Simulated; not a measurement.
**CHOSi+ (singlet): correlated methods under varied settings**

Aim: run CHOSi+ (singlet) at one geometry under a spread of methods and options, and see what each costs and gives.

Computed with an electronic-structure code, Gaussian basis. Level: the settings change from run to run.

25 further runs of the same task are left out: 9 that didn't finish, 16 set aside as unsound or not needed.

### Step 1. The geometry

The geometry is a PBE0/def2-TZVP stationary point (not a proven minimum) of the parent state, kept for this charge and spin.

4 atoms, charge 1, spin multiplicity 1.

Atoms are counted from 1 here; the program's logs count them from 0.

Bond lengths: O1–C2 1.143 Å, C2–Si3 1.838 Å, Si3–H4 1.523 Å. Angles: O1–C2–Si3 173.7°, C2–Si3–H4 83.4°.

### Step 2. HF/cc-pVDZ

The input, in.yaml:

```yaml
crystal:
  periodic: [false, false, false]
  atoms:
    - {symbol: O, position_ang: [0.000000, 0.008101, 1.755319]}
    - {symbol: C, position_ang: [0.000000, 0.052092, 0.612788]}
    - {symbol: Si, position_ang: [0.000000, -0.078659, -1.220644]}
    - {symbol: H, position_ang: [0.000000, 1.442456, -1.152508]}
basis:
  gaussian: {orbitals: cc-pVDZ}
total_charge: 1
magnetization: {spin_polarized: true, initial_magnetization: 0}
hamiltonian: {xc: hf}
output: {forces: true, orbitals: {seedname: orbitals}}
```

Started as:

```
$ dft run in.yaml --threads 1 --pin off --events-out ev --progress --plain --max-ram 2393MiB
```

The log of the run:

```text
Functional definition: HF
  name "HF"
  cite "Fock, Z. Phys. 61, 126 (1930) doi:10.1007/BF01340294"
  parent pbe
  exchange = exact_x
  correlation = 0
490 factors; integrals over basis functions are off by at most 1.3e-3 eV
mean field evaluation 1: about -10929.4478 eV, gradient 3.7e1 eV
mean field evaluation 2: about -10929.4528 eV, gradient 3.7e1 eV
mean field evaluation 4: about -10936.1358 eV, gradient 4.2e0 eV
mean field evaluation 8: about -10936.2908 eV, gradient 1.2e-1 eV
mean field evaluation 16: about -10936.3540 eV, gradient 1.1e-1 eV
mean field evaluation 32: about -10936.2911 eV, gradient 1.1e-5 eV
mean field evaluation 64: about -10929.4378 eV, gradient 1.5e1 eV
mean field evaluation 96: about -10931.7896 eV, gradient 7.1e0 eV
mean field evaluation 128: about -10936.2744 eV, gradient 1.2e0 eV
mean field -10936.35572805 eV, -401.9036600777 hartree, gradient 1.9e-5 eV, S^2 0.332695; 5 other end points of the search recorded, 0 dependent functions left out
the calculation of the forces begins
reference -10936.35572805 eV, -401.9036600777 hartree; 14, 14 occupied and 37, 37 virtual orbitals, 490 factors
Total energy: -10936.35572805 eV, -401.9036600777 hartree
Atom 0 at     0.000000     0.008101     1.755319 Å, force    -0.000000     0.362819    -6.674156 eV/Å
Atom 1 at     0.000000     0.052092     0.612788 Å, force     0.000000    -0.392119    10.395798 eV/Å
Atom 2 at     0.000000    -0.078659    -1.220644 Å, force    -0.000000     0.373550    -3.430505 eV/Å
Atom 3 at     0.000000     1.442456    -1.152508 Å, force     0.000000    -0.344250    -0.291137 eV/Å
Dipole moment:     0.000000     0.048283    -0.451079 e Å
```

It took 1.6 s on 1 thread of Arm Neoverse V1, shared host.

From the report: ⟨S²⟩ of the determinant 0.333 (pure singlet: 0.00).

### Step 3. BCCD on RHF/def2-SVP

Changes to in.yaml since step 2:

```diff
@@ -8,6 +8,5 @@
 basis:
-  gaussian: {orbitals: cc-pVDZ}
+  gaussian: {orbitals: def2-SVP}
 total_charge: 1
-magnetization: {spin_polarized: true, initial_magnetization: 0}
-hamiltonian: {xc: hf}
-output: {forces: true, orbitals: {seedname: orbitals}}
+magnetization: {spin_polarized: false}
+correlation: {method: bccd, electrons: all}
```

The command is unchanged.

The log of the run, shortened:

```text
Functional definition: HF
  name "HF"
  cite "Fock, Z. Phys. 61, 126 (1930) doi:10.1007/BF01340294"
  parent pbe
[...]
493 factors; integrals over basis functions are off by at most 1.2e-3 eV
[...]
mean field -10930.92029354 eV, -401.7039115435 hartree, gradient 2.1e-6 eV, S^2 0.000000; 1 other end points of the search recorded, 0 dependent functions left out; unrestricted orbitals would lower it
reference -10930.92029354 eV, -401.7039115435 hartree; 14, 14 occupied and 37, 37 virtual orbitals, 493 factors
second order -10.60470569 eV of doubles, -0.00000000 eV of singles
cycle   1  -10.44080340 eV  change    1.6e-1 eV  update   1.2e-1
[...]
cycle  10  -11.07306076 eV  change    1.5e-6 eV  update   1.6e-5
Total energy: -10941.99335430 eV, -402.1108390209 hartree
```

Run time: 1.3 s. Hardware: 1 thread of Arm Neoverse V1, shared host.

From the report: correlation -11.0731 eV; largest double amplitude 0.08.

### Step 4. CASCI(6,6)/STO-3G

Changes to in.yaml since step 3:

```diff
@@ -8,5 +8,7 @@
 basis:
-  gaussian: {orbitals: def2-SVP}
+  gaussian: {orbitals: STO-3G}
 total_charge: 1
-magnetization: {spin_polarized: false}
-correlation: {method: bccd, electrons: all}
+hamiltonian: {pseudopotentials: {relativity: scalar}}
+correlation: {active_space: {window: {electrons: 6, orbitals: 6}, fixed_orbitals: true}}
+scf: {lower_state_search: off}
+output: {forces: true}
```

Same command.

The log of the run, shortened:

```text
Functional definition: HF
  name "HF"
  cite "Fock, Z. Phys. 61, 126 (1930) doi:10.1007/BF01340294"
  parent pbe
[...]
247 factors; integrals over basis functions are off by at most 4.3e-5 eV
[...]
mean field -10821.36669202 eV, -397.6778909459 hartree, gradient 3.6e-7 eV, S^2 0.000000; 0 other end points of the search recorded, 0 dependent functions left out
reference -10821.36669202 eV, -397.6778909459 hartree; 14, 14 occupied and 6, 6 virtual orbitals, 247 factors
state -10822.79731221 eV, -397.7304652681 hartree
[...]
Total energy: -10822.79731221 eV, -397.7304652681 hartree
Relativity: scalar
Atom 0 at     0.000000     0.008101     1.755319 Å, force     0.000000    -0.166627     2.736232 eV/Å
Atom 1 at     0.000000     0.052092     0.612788 Å, force    -0.000000     0.326369     0.074115 eV/Å
Atom 2 at     0.000000    -0.078659    -1.220644 Å, force    -0.000000     1.379873    -2.646331 eV/Å
Atom 3 at     0.000000     1.442456    -1.152508 Å, force    -0.000000    -1.539615    -0.164016 eV/Å
Dipole moment:    -0.000000     0.033033    -0.243158 e Å
Checks for a lower state left out: starts, cluster_reference, orbital_swaps, neighbouring_geometries, increment
```

It took 0.18 s on 1 thread of Arm Neoverse V1, shared host.

From the report: 200 determinants; active occupations 2.00, 1.95, 1.92, 0.09, 0.04, 0.01.

### Step 5. CCSD on UHF/def2-SVP

The input, in.yaml:

```yaml
crystal:
  periodic: [false, false, false]
  atoms:
    - {symbol: O, position_ang: [0.000000, 0.008101, 1.755319]}
    - {symbol: C, position_ang: [0.000000, 0.052092, 0.612788]}
    - {symbol: Si, position_ang: [0.000000, -0.078659, -1.220644]}
    - {symbol: H, position_ang: [0.000000, 1.442456, -1.152508]}
basis:
  gaussian: {orbitals: def2-SVP}
total_charge: 1
magnetization: {spin_polarized: true, initial_magnetization: 0}
correlation: {method: ccsd, electrons: outside_noble_gas}
```

The command is unchanged.

The log of the run, shortened:

```text
Functional definition: HF
  name "HF"
  cite "Fock, Z. Phys. 61, 126 (1930) doi:10.1007/BF01340294"
  parent pbe
[...]
493 factors; integrals over basis functions are off by at most 1.2e-3 eV
[...]
mean field -10930.98485125 eV, -401.7062839956 hartree, gradient 3.5e-6 eV, S^2 0.334513; 10 other end points of the search recorded, 0 dependent functions left out
determinant -10930.98485125 eV, -401.7062839956 hartree, with singles and doubles -10941.62688810 eV, -402.0973716368 hartree
determinant -10929.56557066 eV, -401.6541263963 hartree, with singles and doubles -10939.96093608 eV, -402.0361490290 hartree
determinant -10930.92029354 eV, -401.7039115435 hartree, with singles and doubles -10941.69648619 eV, -402.0999293192 hartree
7 core orbitals not correlated: weight in the atoms' cores, before any rotation towards them, 1.000 or more for the frozen orbitals, at most 0.000 for the correlated occupied ones
reference -10930.98485125 eV, -401.7062839956 hartree; 7, 7 occupied and 37, 37 virtual orbitals, 493 factors
second order -10.01574731 eV of doubles, -0.00000000 eV of singles
cycle   1  -10.64813007 eV  change   -6.1e-3 eV  update   1.3e-2
[...]
cycle  12  -10.70071947 eV  change   -2.0e-6 eV  update   4.1e-6
WARN: the results are in doubt because among natural orbitals full CI differs from the method by -0.098 eV
Total energy: -10941.68557072 eV, -402.0995281831 hartree
In doubt: among natural orbitals full CI differs from the method by -0.098 eV
```

Run time: 6 s. Hardware: 1 thread of Arm Neoverse V1, shared host.

From the report: ⟨S²⟩ of the determinant 0.335 (pure singlet: 0.00); correlation -10.7007 eV; T1 0.068; largest double amplitude 0.09. Mind the lines of doubt at the end of the log.

### Step 6. CCSD(T)/cc-pVDZ

Changes to in.yaml since step 5:

```diff
@@ -8,5 +8,8 @@
 basis:
-  gaussian: {orbitals: def2-SVP}
+  gaussian: {orbitals: cc-pVDZ}
 total_charge: 1
 magnetization: {spin_polarized: true, initial_magnetization: 0}
-correlation: {method: ccsd, electrons: outside_noble_gas}
+hamiltonian: {xc: {name: PBE0}}
+correlation: {method: ccsd_t, electrons: all}
+scf: {lower_state_search: off}
+output: {forces: true}
```

Same command.

The log of the run, shortened:

```text
Functional definition: PBE0
  name "PBE0"
  cite "Adamo & Barone, J. Chem. Phys. 110, 6158 (1999) doi:10.1063/1.478522"
  cite "Perdew, Burke & Ernzerhof, Phys. Rev. Lett. 77, 3865 (1996) doi:10.1103/PhysRevLett.77.3865"
  parent pbe
[...]
490 factors; integrals over basis functions are off by at most 1.3e-3 eV
[...]
mean field -10960.60099172 eV, -402.7946570835 hartree, gradient 1.4e-6 eV, S^2 0.000000; 0 other end points of the search recorded, 0 dependent functions left out
reference -10935.83026626 eV, -401.8843497132 hartree; 14, 14 occupied and 37, 37 virtual orbitals, 490 factors
second order -11.14599062 eV of doubles, -0.37812488 eV of singles
cycle   1  -10.77786781 eV  change    7.3e-1 eV  update   1.4e-1
[...]
cycle  16  -11.48012015 eV  change   -3.6e-8 eV  update   7.3e-8
perturbative correction -0.50641994 eV, -0.0186105896 hartree
[...]
Total energy: -10947.81680636 eV, -402.3248469370 hartree
Atom 0 at     0.000000     0.008101     1.755319 Å, force    -0.000000     0.002422    -0.963659 eV/Å
Atom 1 at     0.000000     0.052092     0.612788 Å, force    -0.000000     0.231646     4.392334 eV/Å
Atom 2 at     0.000000    -0.078659    -1.220644 Å, force     0.000000    -0.202725    -3.388628 eV/Å
Atom 3 at     0.000000     1.442456    -1.152508 Å, force     0.000000    -0.031342    -0.040047 eV/Å
Dipole moment:    -0.000000     0.051707    -0.311065 e Å
Checks for a lower state left out: starts, cluster_reference, orbital_swaps, neighbouring_geometries, increment
```

Run time: 35 s. Hardware: 1 thread of Arm Neoverse V1, shared host; peak memory 0.3 GiB.

From the report: ⟨S²⟩ of the determinant 0.000 (pure singlet: 0.00); correlation -11.9865 eV; T1 0.012; largest double amplitude 0.08. The orbitals are Kohn-Sham ones, so correlation energy and T1 don't compare with those on Hartree-Fock orbitals.

### Step 7. The runs in one table

Where basis and cores are those of an earlier RCCSDT(Q)/cc-pVDZ run (-10947.5923 eV), and the state is the same kind, the miss against it is given. † marks a result that the program doubts.

```
                             level         correlated  functions  energy (eV)  from RCCSDT(Q) (meV)    time
                        HF/cc-pVDZ                            51  -10936.3557               11236.6   1.6 s
              BCCD on RHF/def2-SVP                all         51  -10941.9934                         1.3 s
CASCI(6,6)/STO-3G (relativity set)                            20  -10822.7973                        0.18 s
            CCSD on UHF/def2-SVP †  outside noble gas         51  -10941.6856                           6 s
CCSD(T)/cc-pVDZ (on PBE0 orbitals)                all         51  -10947.8168                          35 s
```

### Step 8. Results

```
quantity                                       value
    runs                                           5
quickest  CASCI(6,6)/STO-3G (relativity set), 0.18 s
 slowest    CCSD(T)/cc-pVDZ (on PBE0 orbitals), 35 s
```

What this shows: Total energies in different bases, with other cores or another treatment of relativity can't be set against each other. CCSD(T)/cc-pVDZ (on PBE0 orbitals) took 195 times as long as CASCI(6,6)/STO-3G (relativity set); the jobs differ in more than the method. Hartree-Fock, CASSCF and CASCI lack dynamic correlation by design.
